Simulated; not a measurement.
# CH2Al (quartet): one geometry, many settings at a displaced geometry (v1)

Aim: run CH2Al (quartet) at one geometry under a spread of methods and options, and see what each costs and gives.

The runs use an electronic-structure code, Gaussian basis; the settings change from run to run.

30 further runs of the same task are left out: 2 for a known fault of the program, 13 that didn't finish, 15 set aside as unsound or not needed.

## Step 1: The geometry

The geometry is a PBE0/def2-TZVP stationary point (not a proven minimum) with its atoms shifted at random (size 0.040 Å).

4 atoms, charge 0, spin multiplicity 4.

Atoms are counted from 1 here; the program's logs count them from 0.

Bond lengths: Al1–C2 1.936 Å, Al1–H3 1.596 Å, Al1–H4 1.588 Å. Angles: C2–Al1–H3 115.8°, C2–Al1–H4 116.1°, H3–Al1–H4 128.1°.

## Step 2: NEVPT2(5,4)/cc-pVDZ

The input, in.yaml:

```yaml
crystal:
  periodic: [false, false, false]
  atoms:
    - {symbol: Al, position_ang: [0.000453, 0.004150, 0.532812]}
    - {symbol: C, position_ang: [-0.000380, -0.011993, -1.403204]}
    - {symbol: H, position_ang: [0.047584, 1.446315, 1.214021]}
    - {symbol: H, position_ang: [-0.055193, -1.414495, 1.243823]}
basis:
  gaussian: {orbitals: cc-pVDZ}
magnetization: {spin_polarized: false, initial_magnetization: 3}
correlation: {method: sc_nevpt2, electrons: outside_noble_gas, active_space: {window: {electrons: 5, orbitals: 4}, states: [{multiplicity: 4, weights: [0.5, 1, 0.5]}], root: 0}}
accuracy: high
```

On the command line:

```console
dft run in.yaml --threads 1 --pin off --events-out ev --progress --plain --max-ram 2393MiB
```

The log of the run:

```text
Functional definition: HF
  name "HF"
  cite "Fock, Z. Phys. 61, 126 (1930) doi:10.1007/BF01340294"
  parent pbe
  exchange = exact_x
  correlation = 0
891 factors; integrals over basis functions are off by at most 3.2e-9 eV
mean field evaluation 1: about -7639.5640 eV, gradient 9.9e0 eV
mean field evaluation 2: about -7639.5684 eV, gradient 9.9e0 eV
mean field evaluation 4: about -7641.1152 eV, gradient 1.5e0 eV
mean field evaluation 8: about -7641.1859 eV, gradient 8.5e-2 eV
mean field -7641.18595610 eV, -280.8084045048 hartree, gradient 1.8e-8 eV, S^2 3.750000; 0 other end points of the search recorded, 0 dependent functions left out
reference -7641.18595610 eV, -280.8084045048 hartree; 12, 9 occupied and 30, 33 virtual orbitals, 891 factors
state -7639.14057230 eV, -280.7332380364 hartree
state -7634.46510852 eV, -280.5614179117 hartree
state -7634.07141048 eV, -280.5469497757 hartree
state -7639.14057230 eV, -280.7332380364 hartree; corrected -7644.37043575 eV, -280.9254319733 hartree
state -7634.46510852 eV, -280.5614179117 hartree; corrected -7639.00928227 eV, -280.7284132171 hartree
state -7634.07141048 eV, -280.5469497757 hartree; corrected -7638.95545286 eV, -280.7264350228 hartree
Total energy: -7644.37043575 eV, -280.9254319733 hartree
```

Wall time 6.5 s (1 thread of Intel Xeon at 2.50GHz, shared host).

From the report: 4 determinants; active occupations (of the averaged states) 1.50, 1.25, 1.25, 1.00.

## Step 3: BCCD/cc-pVDZ

in.yaml: that of step 2 with these lines changed.

```diff
@@ -10,3 +10,3 @@
 magnetization: {spin_polarized: false, initial_magnetization: 3}
-correlation: {method: sc_nevpt2, electrons: outside_noble_gas, active_space: {window: {electrons: 5, orbitals: 4}, states: [{multiplicity: 4, weights: [0.5, 1, 0.5]}], root: 0}}
-accuracy: high
+hamiltonian: {xc: {name: r2SCAN}}
+correlation: {method: bccd, electrons: valence}
```

Same command.

The log of the run (excerpt; [...] marks lines left out):

```text
Functional definition: r2SCAN
  name "r2SCAN"
  cite "Furness, Kaplan, Ning, Perdew & Sun, J. Phys. Chem. Lett. 11, 8208 (2020) doi:10.1021/acs.jpclett.0c02405"
  cite "Furness, Kaplan, Ning, Perdew & Sun, J. Phys. Chem. Lett. 11, 9248 (2020) doi:10.1021/acs.jpclett.0c03077"
  parent r2scan
[...]
399 factors; integrals over basis functions are off by at most 8.9e-4 eV
[...]
mean field -7659.23758419 eV, -281.4717896014 hartree, gradient 2.3e-6 eV, S^2 3.750000; 0 other end points of the search recorded, 0 dependent functions left out
6 core orbitals not correlated: weight in the atoms' cores, before any rotation towards them, 1.000 or more for the frozen orbitals, at most 0.000 for the correlated occupied ones
reference -7640.88161124 eV, -280.7972200375 hartree; 6, 3 occupied and 30, 33 virtual orbitals, 399 factors
second order -3.56714930 eV of doubles, -0.19187948 eV of singles
cycle   1  -4.35629139 eV  change   -6.0e-1 eV  update   5.5e-2
[...]
cycle  10  -4.56758712 eV  change   -2.9e-6 eV  update   8.1e-6
Total energy: -7645.44919836 eV, -280.9650757681 hartree
```

Wall time 7.5 s (1 thread of Intel Xeon at 2.50GHz, shared host).

From the report: correlation -4.5676 eV; largest double amplitude 0.03.

## Step 4: CCSDT(Q)/B on UHF/6-31G

in.yaml: that of step 3 with these lines changed.

```diff
@@ -8,5 +8,5 @@
 basis:
-  gaussian: {orbitals: cc-pVDZ}
-magnetization: {spin_polarized: false, initial_magnetization: 3}
-hamiltonian: {xc: {name: r2SCAN}}
-correlation: {method: bccd, electrons: valence}
+  gaussian: {orbitals: 6-31G}
+magnetization: {spin_polarized: true, initial_magnetization: 3}
+correlation: {method: ccsdt_q_b, electrons: outside_noble_gas}
+scf: {lower_state_search: full}
```

Same command.

The log of the run (excerpt; [...] marks lines left out):

```text
Functional definition: HF
  name "HF"
  cite "Fock, Z. Phys. 61, 126 (1930) doi:10.1007/BF01340294"
  parent pbe
[...]
576 factors; integrals over basis functions are off by at most 1.9e-7 eV
[...]
mean field -7639.87331400 eV, -280.7601657974 hartree, gradient 4.4e-6 eV, S^2 3.754671; 2 other end points of the search recorded, 0 dependent functions left out
6 core orbitals not correlated: weight in the atoms' cores, before any rotation towards them, 1.000 or more for the frozen orbitals, at most 0.000 for the correlated occupied ones
reference -7639.87331400 eV, -280.7601657974 hartree; 6, 3 occupied and 14, 17 virtual orbitals, 576 factors
second order -1.72309638 eV of doubles, -0.00000000 eV of singles
cycle   1  -2.12246834 eV  change   -4.0e-1 eV  update   6.1e-2
[...]
cycle  15  -2.41107322 eV  change    1.1e-6 eV  update   5.8e-7
perturbative correction -0.00218037 eV, -0.0000801270 hartree
Total energy: -7642.28656758 eV, -280.8488512308 hartree
```

Run time: 8 s. Hardware: 1 thread of Intel Xeon at 2.50GHz, shared host.

From the report: ⟨S²⟩ of the determinant 3.755 (pure quartet: 3.75); correlation -2.4133 eV; T1 0.020; largest double amplitude 0.04.

## Step 5: CCSD(T) on UHF/STO-3G

in.yaml: that of step 4 with these lines changed.

```diff
@@ -8,5 +8,4 @@
 basis:
-  gaussian: {orbitals: 6-31G}
+  gaussian: {orbitals: STO-3G}
 magnetization: {spin_polarized: true, initial_magnetization: 3}
-correlation: {method: ccsdt_q_b, electrons: outside_noble_gas}
-scf: {lower_state_search: full}
+correlation: {method: ccsd_t, electrons: outside_noble_gas}
```

Launched as before.

The log of the run (excerpt; [...] marks lines left out):

```text
Functional definition: HF
  name "HF"
  cite "Fock, Z. Phys. 61, 126 (1930) doi:10.1007/BF01340294"
  parent pbe
[...]
181 factors; integrals over basis functions are off by at most 2.6e-5 eV
[...]
mean field -7548.95622663 eV, -277.4190244624 hartree, gradient 7.8e-6 eV, S^2 3.753155; 0 other end points of the search recorded, 0 dependent functions left out
6 core orbitals not correlated: weight in the atoms' cores, before any rotation towards them, 0.999 or more for the frozen orbitals, at most 0.001 for the correlated occupied ones
reference -7548.95622663 eV, -277.4190244624 hartree; 6, 3 occupied and 4, 7 virtual orbitals, 181 factors
second order -1.02556125 eV of doubles, -0.00000000 eV of singles
cycle   1  -1.34453457 eV  change   -3.2e-1 eV  update   5.5e-2
[...]
cycle   9  -1.56721925 eV  change    3.8e-6 eV  update   8.6e-6
perturbative correction -0.02355174 eV, -0.0008655105 hartree
Total energy: -7550.54699762 eV, -277.4774842181 hartree
```

It took 0.73 s on 1 thread of Intel Xeon at 2.50GHz, shared host.

From the report: ⟨S²⟩ of the determinant 3.753 (pure quartet: 3.75); correlation -1.5908 eV; T1 0.013; largest double amplitude 0.07.

## Step 6: NEVPT2(3,5)/cc-pVDZ

in.yaml: that of step 5 with these lines changed.

```diff
@@ -8,4 +8,6 @@
 basis:
-  gaussian: {orbitals: STO-3G}
-magnetization: {spin_polarized: true, initial_magnetization: 3}
-correlation: {method: ccsd_t, electrons: outside_noble_gas}
+  gaussian: {orbitals: cc-pVDZ}
+magnetization: {spin_polarized: false, initial_magnetization: 3}
+correlation: {method: sc_nevpt2, electrons: outside_noble_gas, active_space: {window: {electrons: 3, orbitals: 5}, states: [{multiplicity: 4, weights: [0.5, 0.5, 1, 1]}], root: 2}}
+accuracy: high
+scf: {lower_state_search: off}
```

Launched as before.

The log of the run (excerpt; [...] marks lines left out):

```text
Functional definition: HF
  name "HF"
  cite "Fock, Z. Phys. 61, 126 (1930) doi:10.1007/BF01340294"
  parent pbe
[...]
891 factors; integrals over basis functions are off by at most 3.2e-9 eV
[...]
mean field -7641.18595610 eV, -280.8084045048 hartree, gradient 1.8e-8 eV, S^2 3.750000; 0 other end points of the search recorded, 0 dependent functions left out
reference -7641.18595610 eV, -280.8084045048 hartree; 12, 9 occupied and 30, 33 virtual orbitals, 891 factors
state -7640.37151595 eV, -280.7784743813 hartree
state -7636.17382477 eV, -280.6242120759 hartree
state -7635.38980973 eV, -280.5954000544 hartree
state -7634.68111468 eV, -280.5693559919 hartree
state -7640.37151595 eV, -280.7784743813 hartree; corrected -7644.51086251 eV, -280.9305925617 hartree
state -7636.17382477 eV, -280.6242120759 hartree; corrected -7639.70174955 eV, -280.7538609203 hartree
state -7635.38980973 eV, -280.5954000544 hartree; corrected -7639.04881363 eV, -280.7298659677 hartree
state -7634.68111468 eV, -280.5693559919 hartree; corrected -7638.35213976 eV, -280.7042636752 hartree
Total energy: -7639.04881363 eV, -280.7298659677 hartree
Checks for a lower state left out: stability, starts, cluster_reference, orbital_swaps, neighbouring_geometries, increment
```

It took 7.5 s on 1 thread of Intel Xeon at 2.50GHz, shared host.

From the report: 10 determinants; active occupations (of the averaged states) 0.83, 0.83, 0.67, 0.66, 0.01.

## Step 7: The runs in one table

Where basis and cores are those of an earlier UCCSDT(Q)/cc-pVDZ run (-7645.6087 eV), and the state is the same kind, the miss against it is given.

```csv
level,correlated,functions,energy (eV),from UCCSDT(Q) (meV),time
"NEVPT2(5,4)/cc-pVDZ (lowest root of an average)",outside noble gas,42,-7644.3704,,6.5 s
BCCD/cc-pVDZ (on r2SCAN orbitals),valence,42,-7645.4492,159.5,7.5 s
CCSDT(Q)/B on UHF/6-31G,outside noble gas,26,-7642.2866,,8 s
CCSD(T) on UHF/STO-3G,outside noble gas,16,-7550.5470,,0.73 s
"NEVPT2(3,5)/cc-pVDZ (excited root 2 of an average)",outside noble gas,42,-7639.0488,,7.5 s
```

## Step 8: Summary of results

```
quantity                          value
    runs                              5
quickest  CCSD(T) on UHF/STO-3G, 0.73 s
 slowest   CCSDT(Q)/B on UHF/6-31G, 8 s
```

What this shows: Total energies in different bases, with other cores or another treatment of relativity can't be set against each other. CCSDT(Q)/B on UHF/6-31G took 11 times as long as CCSD(T) on UHF/STO-3G; the jobs differ in more than the method. Cores frozen from Kohn-Sham orbitals shift the total energy.
